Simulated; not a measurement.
**SnS (Pnma, No. 62): band gap by level of theory**

The reference, 1.08 eV (measured, temperature not stated, not corrected to a static lattice, compiled measured gap; kind and temperature not stated; as tabulated in Kothakonda et al. (2022), arXiv:2208.02841), lies above all three computed gaps.

```tsv
level (code)	value (eV)	cell (Å³/atom)
PBEsol+SOC	0.63 (indirect)	23.40
PBE-D3(BJ)	0.65	23.75
PBE-D4	0.76	23.76
```

Computed values are for a static lattice. Spin–orbit coupling is included only where a level's name says +SOC; with heavier elements it mostly lowers gaps and can invert bands.  PBEsol+SOC: the cell comes from a level without a dispersion term, which matters for the spacing of layers, chains or molecules. PBEsol+SOC, PBE-D3(BJ), PBE-D4: the relaxation could not lower the start's symmetry, so the cell can be a saddle point above a distorted one. PBE-D4: the gap is read on the k mesh of the run alone, which misses the band edges. The dispersion term doesn't act on the bands, so at nearly equal cells the larger gap than with PBE-D3(BJ) comes from the mesh, not from D4. PBE-D4: a distance lies near a switch of the dispersion term, which can move the cell. Each level is taken at its own relaxed cell. Cutoffs and k meshes differ between the levels. The program's density-functional and Hartree–Fock values are scalar-relativistic unless marked +SOC, with PAW data made under PBE.

The program is an electronic-structure code.
